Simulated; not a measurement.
Chalcopyrite AgGaS2 was calculated with HSE06+SOC (PAW).

Numerical settings: plane-wave cutoff 460 eV, 6×6×6 k mesh, Fermi–Dirac smearing 0.01 eV, PAW data made under PBE.

Cell (measured lattice):

AgGaS$_{2}$ is modelled in the tetragonal space group I-42d (No. 122), the chalcopyrite structure, Pearson symbol tI16. Cell: a = b = 5.7574 Å, c = 10.3040 Å, α = β = γ = 90.00°. Ga on 4b is surrounded by 4 S at 2.300 Å (tetrahedral). Ag on 4a is surrounded by 4 S at 2.528 Å (tetrahedral). S on 8d is surrounded by 2 Ga at 2.300 Å and 2 Ag at 2.528 Å (tetrahedral). (Neighbours: up to the widest gap in distance over summed covalent radii, below 1.35, at either atom; cation-cation and far metal-metal contacts left out.)
(The calculation used a cell of 8 atoms; values per cell refer to that cell.)

Task: Estimate the band gap that the calculation returns.

Result: 
- band gap: 2.14 eV (direct)

Measured, for comparison: band gap 2.73 eV (temperature not stated, not corrected to a static lattice, direct or pseudo-direct at Γ; as tabulated in Ghosh et al. (2024), arXiv:2401.16805). Computed (rounded) less measured: band gap -0.59 eV.

Note: cell and atoms aren't relaxed at this level (largest force component 0.39 eV/Å, pressure 0.8 GPa).

Static lattice: no zero-point or thermal effects.

The program is a code for electronic structure.
